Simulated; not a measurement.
**Computed properties of MgSe**

MgSe:
```xyz
2
Lattice="0.0000 2.7361 2.7361 2.7361 0.0000 2.7361 2.7361 2.7361 0.0000" Properties=species:S:1:pos:R:3 pbc="T T T"
Mg     2.7361     2.7361     2.7361
Se     0.0000     0.0000     0.0000
```

Space group Fm-3m (No. 225), rock salt; conventional cell a = 5.4721 Å, b = 5.4721 Å, c = 5.4721 Å, α = 90.00°, β = 90.00°, γ = 90.00°.

Method: the unnamed program at the r²SCAN level (PAW). The cell and atoms are relaxed at this level. Other levels are named where they apply.

**Cell and energy**

```json
{
 "volume_per_atom": "20.48 Å³",
 "density": "4.19 g/cm³",
 "Formation energy from the elements (no fitted shifts)": "-141 kJ/mol of atoms"
}
```

**Electronic structure**

```json
{
 "band_gap": "2.48 eV (indirect)",
 "valence_band_maximum": "at Γ",
 "conduction_band_minimum": "at X (3 equivalent valleys)",
 "smallest_direct_gap_on_the_standard_path": "3.44 eV",
 "electron_effective_mass": "0.25, 0.25, 0.48 mₑ (principal values)",
 "Hole effective mass, band 1 of 3 at the edge": "0.79 along [100], 12 along [110], 2.1 along [111] (mₑ)",
 "Hole effective mass, band 2 of 3 at the edge": "0.79 along [100], 0.79 along [110], 2.1 along [111] (mₑ)",
 "Hole effective mass, band 3 of 3 at the edge": "0.20 along [100], 0.16 along [110], 0.15 along [111] (mₑ)"
}
```

**Mechanics**

```json
{
  "Bulk modulus (Birch–Murnaghan fit)": "66.2 GPa",
  "Pressure derivative B′": "4.1",
  "Elastic constants (relaxed ions, GPa)": "C11 = 125, C12 = 37.0, C44 = 48.5",
  "mechanical_stability": "stable (all eigenvalues of C positive)",
  "hill_bulk_and_shear_moduli": "66.2 and 46.6 GPa",
  "Young's modulus": "113 GPa",
  "Poisson's ratio": "0.22",
  "debye_temperature_from_the_elastic_constants": "401 K"
}
```

Measured values beside these (the calculation is for a static lattice, so differences also hold thermal and zero-point effects unless the basis says static lattice):

```tsv
quantity	measured	r²SCAN	basis and source
a (Å)	5.460	5.472	room temperature; as given in M J Lucero, T M Henderson, G E Scuseria, Journal of Physics Condensed Matter (2012), arXiv:1111.4515
ΔH_f (eV/atom)	-1.52	-1.46	room temperature; 298 K; as given in Yubo Zhang, Daniil A. Kitchaev, Julia Yang et al., npj Computational Materials (2018), doi:10.1038/s41524-018-0065-z
```

Symmetry was held in the r²SCAN relaxation. The references are the lowest solids computed at this level, not always the standard phases. Spin–orbit coupling is left out wherever it is not named.

Potentials: the later of the program's two PAW sets.
